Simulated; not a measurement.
# SiH− (triplet): one geometry, many settings at distance Si1–H2 = 1.408 Å

What do other methods and options give for SiH− (triplet) at this geometry, and how long do they take?

Program: an electronic-structure code, Gaussian basis. Level of theory: the settings change from run to run. These are calculated values, not measurements.

13 further runs of the same task are left out: 1 for a known fault of the program, 8 that didn't finish, 4 set aside as unsound or not needed. Runs told in other sessions of the task aren't counted.

## 1. The system

The geometry derives from a PBE0/def2-TZVPD stationary point (not a proven minimum). One bond is set to the value named and the two fragments are kept rigid.

2 atoms, charge -1, spin multiplicity 3.

Atoms are counted from 1 here; the program's logs count them from 0.

Bond lengths: Si1–H2 1.408 Å.

Geometry (Å):

```
Si    0.0000    0.0000    0.0000
H     0.0000    0.0000    1.4080
```

## 2. BCCD(T)/6-31G

Input file in.yaml:

```yaml
crystal:
  periodic: [false, false, false]
  atoms:
    - {symbol: Si, position_ang: [0.000000, 0.000000, 0.000000]}
    - {symbol: H, position_ang: [0.000000, 0.000000, 1.408000]}
basis:
  gaussian: {orbitals: 6-31G}
total_charge: -1
magnetization: {spin_polarized: true, initial_magnetization: 2}
hamiltonian: {xc: {name: PBE0}}
correlation: {method: bccd_t, electrons: outside_noble_gas, diis_vectors: 2}
```

Command:

```sh
dft run in.yaml --threads 1 --pin off --events-out ev --progress --plain --max-ram 2393MiB
```

What it wrote (excerpt; [...] marks lines left out):

```text
Functional definition: PBE0
  name "PBE0"
  cite "Adamo & Barone, J. Chem. Phys. 110, 6158 (1999) doi:10.1063/1.478522"
  cite "Perdew, Burke & Ernzerhof, Phys. Rev. Lett. 77, 3865 (1996) doi:10.1103/PhysRevLett.77.3865"
  parent pbe
[...]
172 factors; integrals over basis functions are off by at most 1.8e-4 eV
[...]
mean field -7887.47347433 eV, -289.8593038601 hartree, gradient 7.9e-6 eV, S^2 2.004164; 0 other end points of the search recorded, 0 dependent functions left out
5 core orbitals not correlated: weight in the atoms' cores, before any rotation towards them, 1.000 or more for the frozen orbitals, at most 0.000 for the correlated occupied ones
reference -7875.04961262 eV, -289.4027353633 hartree; 4, 2 occupied and 6, 8 virtual orbitals, 172 factors
second order -0.80310694 eV of doubles, -0.04219486 eV of singles
cycle   1  -1.05304968 eV  change   -2.1e-1 eV  update   3.8e-2
[...]
cycle  10  -1.14587778 eV  change   -3.1e-6 eV  update   4.1e-6
perturbative correction -0.00830689 eV, -0.0003052724 hartree
Total energy: -7876.20379729 eV, -289.4451508676 hartree
```

It took 0.48 s on 1 thread of Arm Neoverse V1, shared host.

From the report: ⟨S²⟩ of the determinant 2.004 (pure triplet: 2.00); correlation -1.1542 eV; largest double amplitude 0.05.

## 3. CCSDT(Q)/B on UHF/pcseg-2

Input file in.yaml:

```yaml
crystal:
  periodic: [false, false, false]
  atoms:
    - {symbol: Si, position_ang: [0.000000, 0.000000, 0.000000]}
    - {symbol: H, position_ang: [0.000000, 0.000000, 1.408000]}
basis:
  gaussian: {orbitals: pcseg-2}
total_charge: -1
magnetization: {spin_polarized: true, initial_magnetization: 2}
correlation: {method: ccsdt_q_b, electrons: outside_noble_gas}
```

Same command.

What it wrote (excerpt; [...] marks lines left out):

```text
Functional definition: HF
  name "HF"
  cite "Fock, Z. Phys. 61, 126 (1930) doi:10.1007/BF01340294"
  parent pbe
[...]
551 factors; integrals over basis functions are off by at most 1.7e-7 eV
[...]
mean field -7876.31058368 eV, -289.4490751952 hartree, gradient 4.2e-6 eV, S^2 2.027878; 1 other end points of the search recorded, 0 dependent functions left out
determinant -7876.31058368 eV, -289.4490751952 hartree, with singles and doubles -7879.16066836 eV, -289.5538138753 hartree
determinant -7873.30448770 eV, -289.3386032054 hartree, with singles and doubles -7876.06921881 eV, -289.4402051999 hartree
5 core orbitals not correlated: weight in the atoms' cores, before any rotation towards them, 1.000 or more for the frozen orbitals, at most 0.000 for the correlated occupied ones
reference -7876.31058368 eV, -289.4490751952 hartree; 4, 2 occupied and 39, 41 virtual orbitals, 551 factors
second order -2.28519687 eV of doubles, -0.00000000 eV of singles
cycle   1  -2.65386361 eV  change   -3.7e-1 eV  update   5.9e-2
[...]
cycle  15  -2.90943576 eV  change   -8.7e-8 eV  update   2.1e-7
perturbative correction -0.00189406 eV, -0.0000696053 hartree
Total energy: -7879.22191350 eV, -289.5560645926 hartree
```

It took 14 s on 1 thread of Arm Neoverse V1, shared host; peak memory 0.25 GiB.

From the report: ⟨S²⟩ of the determinant 2.028 (pure triplet: 2.00); correlation -2.9113 eV; T1 0.019; largest double amplitude 0.06.

## 4. CCSD on ROHF/aug-cc-pVDZ

Input file in.yaml:

```yaml
crystal:
  periodic: [false, false, false]
  atoms:
    - {symbol: Si, position_ang: [0.000000, 0.000000, 0.000000]}
    - {symbol: H, position_ang: [0.000000, 0.000000, 1.408000]}
basis:
  gaussian: {orbitals: aug-cc-pVDZ}
total_charge: -1
magnetization: {spin_polarized: false, initial_magnetization: 2}
correlation: {method: ccsd, electrons: outside_noble_gas, diis_vectors: 1}
scf: {lower_state_search: off}
output: {forces: true}
```

Same command.

What it wrote (excerpt; [...] marks lines left out):

```text
Functional definition: HF
  name "HF"
  cite "Fock, Z. Phys. 61, 126 (1930) doi:10.1007/BF01340294"
  parent pbe
[...]
363 factors; integrals over basis functions are off by at most 1.2e-3 eV
[...]
mean field -7876.24913156 eV, -289.4468168715 hartree, gradient 1.1e-6 eV, S^2 2.000000; 0 other end points of the search recorded, 0 dependent functions left out
5 core orbitals not correlated: weight in the atoms' cores, before any rotation towards them, 1.000 or more for the frozen orbitals, at most 0.000 for the correlated occupied ones
reference -7876.24913156 eV, -289.4468168715 hartree; 4, 2 occupied and 27, 29 virtual orbitals, 363 factors
second order -2.32986611 eV of doubles, -0.06909890 eV of singles
cycle   1  -2.84139162 eV  change   -4.4e-1 eV  update   5.6e-2
[...]
cycle  17  -2.98506505 eV  change    2.4e-8 eV  update   7.7e-7
[...]
Total energy: -7879.23419661 eV, -289.5565159888 hartree
Atom 0 at     0.000000     0.000000     0.000000 Å, force    -0.000000     0.000000    -2.872797 eV/Å
Atom 1 at     0.000000     0.000000     1.408000 Å, force    -0.000000    -0.000000     2.872797 eV/Å
Dipole moment:     0.000000    -0.000000     0.140084 e Å
Checks for a lower state left out: starts, cluster_reference, orbital_swaps, neighbouring_geometries, increment
```

Run time: 0.87 s. Hardware: 1 thread of Arm Neoverse V1, shared host.

From the report: correlation -2.9851 eV; T1 0.022; largest double amplitude 0.05.

## 5. CCSDT(Q) on UHF/pcseg-2

Input file in.yaml:

```yaml
crystal:
  periodic: [false, false, false]
  atoms:
    - {symbol: Si, position_ang: [0.000000, 0.000000, 0.000000]}
    - {symbol: H, position_ang: [0.000000, 0.000000, 1.408000]}
basis:
  gaussian: {orbitals: pcseg-2}
total_charge: -1
magnetization: {spin_polarized: true, initial_magnetization: 2}
correlation: {method: ccsdt_q, electrons: outside_noble_gas}
scf: {lower_state_search: off}
```

Same command.

What it wrote (excerpt; [...] marks lines left out):

```text
Functional definition: HF
  name "HF"
  cite "Fock, Z. Phys. 61, 126 (1930) doi:10.1007/BF01340294"
  parent pbe
[...]
551 factors; integrals over basis functions are off by at most 1.7e-7 eV
[...]
mean field -7876.31058368 eV, -289.4490751952 hartree, gradient 4.2e-6 eV, S^2 2.027878; 0 other end points of the search recorded, 0 dependent functions left out
5 core orbitals not correlated: weight in the atoms' cores, before any rotation towards them, 1.000 or more for the frozen orbitals, at most 0.000 for the correlated occupied ones
reference -7876.31058368 eV, -289.4490751952 hartree; 4, 2 occupied and 39, 41 virtual orbitals, 551 factors
second order -2.28519687 eV of doubles, -0.00000000 eV of singles
cycle   1  -2.65386361 eV  change   -3.7e-1 eV  update   5.9e-2
[...]
cycle  15  -2.90943576 eV  change   -8.7e-8 eV  update   2.1e-7
perturbative correction -0.00200978 eV, -0.0000738579 hartree
Total energy: -7879.22202922 eV, -289.5560688452 hartree
Checks for a lower state left out: stability, starts, cluster_reference, orbital_swaps, neighbouring_geometries, increment
```

Run time: 12 s. Hardware: 1 thread of Arm Neoverse V1, shared host.

From the report: ⟨S²⟩ of the determinant 2.028 (pure triplet: 2.00); correlation -2.9114 eV; T1 0.019; largest double amplitude 0.06.

## 6. CCSDT(Q)/B/6-31G*

Input file in.yaml:

```yaml
crystal:
  periodic: [false, false, false]
  atoms:
    - {symbol: Si, position_ang: [0.000000, 0.000000, 0.000000]}
    - {symbol: H, position_ang: [0.000000, 0.000000, 1.408000]}
basis:
  gaussian: {orbitals: "6-31G*", fitting: {mean_field: def2-universal-jkfit}}
total_charge: -1
magnetization: {spin_polarized: true, initial_magnetization: 2}
hamiltonian: {xc: {name: B3LYP}}
correlation: {method: ccsdt_q_b, electrons: all}
output: {forces: true}
```

Same command.

What it wrote (excerpt; [...] marks lines left out):

```text
Functional definition: B3LYP
  name "B3LYP"
  cite "Stephens, Devlin, Chabalowski & Frisch, J. Phys. Chem. 98, 11623 (1994) doi:10.1021/j100096a001"
  cite "Becke, Phys. Rev. A 38, 3098 (1988) doi:10.1103/PhysRevA.38.3098"
  cite "Lee, Yang & Parr, Phys. Rev. B 37, 785 (1988) doi:10.1103/PhysRevB.37.785"
  cite "Vosko, Wilk & Nusair, Can. J. Phys. 58, 1200 (1980) doi:10.1139/p80-159"
[...]
146 factors; integrals over basis functions are off by at most 7.0e-2 eV
[...]
mean field -7891.67556662 eV, -290.0137279036 hartree, gradient 1.8e-6 eV, S^2 2.005080; 0 other end points of the search recorded, 0 dependent functions left out
reference -7875.42381868 eV, -289.4164871824 hartree; 9, 7 occupied and 12, 14 virtual orbitals, 146 factors
second order -1.89730380 eV of doubles, -0.12425882 eV of singles
cycle   1  -2.30213551 eV  change   -2.8e-1 eV  update   4.6e-2
[...]
cycle  12  -2.47357646 eV  change    1.1e-7 eV  update   8.4e-7
perturbative correction -0.00099053 eV, -0.0000364013 hartree
[...]
Total energy: -7877.89838567 eV, -289.5074258421 hartree
Atom 0 at     0.000000     0.000000     0.000000 Å, force    -0.000000    -0.000000    -3.008567 eV/Å
Atom 1 at     0.000000     0.000000     1.408000 Å, force     0.000000     0.000000     3.008567 eV/Å
Dipole moment:     0.000000     0.000000     0.244290 e Å
```

It took 55 s on 1 thread of Arm Neoverse V1, shared host; peak memory 0.79 GiB.

From the report: ⟨S²⟩ of the determinant 2.005 (pure triplet: 2.00); correlation -2.4746 eV; T1 0.007; largest double amplitude 0.05. The orbitals are Kohn-Sham ones, so correlation energy and T1 don't compare with those on Hartree-Fock orbitals.

## 7. All runs side by side

Where basis and cores are those of an earlier FCI/aug-cc-pVDZ run (-7879.3524 eV), and the records show the same count of frozen orbitals and kind of state, the miss against it is given; a blank cell means that this couldn't be shown.

```tsv
level	correlated	functions	energy (eV)	from FCI (meV)	time
BCCD(T)/6-31G (on PBE0 orbitals)	outside noble gas	15	-7876.2038		0.48 s
CCSDT(Q)/B on UHF/pcseg-2	outside noble gas	48	-7879.2219		14 s
CCSD on ROHF/aug-cc-pVDZ	outside noble gas	36	-7879.2342	118.2	0.87 s
CCSDT(Q) on UHF/pcseg-2	outside noble gas	48	-7879.2220		12 s
CCSDT(Q)/B/6-31G* (on B3LYP orbitals)	all	21	-7877.8984		55 s
```

## 8. Summary of results

| quantity | value |
| --- | --- |
| runs | 5 |
| quickest | BCCD(T)/6-31G (on PBE0 orbitals), 0.48 s |
| slowest | CCSDT(Q)/B/6-31G* (on B3LYP orbitals), 55 s |

What this shows: Total energies in different bases, with other cores or another treatment of relativity can't be set against each other. CCSDT(Q)/B/6-31G* (on B3LYP orbitals) took 114 times as long as BCCD(T)/6-31G (on PBE0 orbitals); the jobs differ in more than the method.
